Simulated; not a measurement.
bcc Cs was calculated with PBE (PAW).

Run with plane-wave cutoff 520 eV, 16×16×16 k mesh, Fermi–Dirac smearing 0.048 eV (set by the program), scalar-relativistic PAW data made under PBE.

Computed at the level's own relaxed cell.

```yaml
crystal:
  lattice:
    - [-3.08019, 3.08019, 3.08019]
    - [3.08019, -3.08019, 3.08019]
    - [3.08019, 3.08019, -3.08019]
  atoms:
    - { symbol: Cs, position: [0.00000, 0.00000, 0.00000] }
```

Task: Give the elastic tensor (Voigt notation, GPa, ions relaxed, in the Cartesian axes of the cell as printed).

Result: 
```
    2.2     1.9     1.9     0.0     0.0     0.0
    1.9     2.2     1.9     0.0     0.0     0.0
    1.9     1.9     2.2     0.0     0.0     0.0
    0.0     0.0     0.0     1.4     0.0     0.0
    0.0     0.0     0.0     0.0     1.4     0.0
    0.0     0.0     0.0     0.0     0.0     1.4
```

Measured, for comparison: elastic constant C11 2.6 GPa, elastic constant C12 2.16 GPa, elastic constant C44 1.6 GPa (temperature not stated, not corrected to a static lattice; as tabulated in arXiv:1601.06701). Computed (before rounding) less measured: elastic constant C11 -16 %, elastic constant C12 -14 %, elastic constant C44 -14 %.

The program is a code for electronic structure.
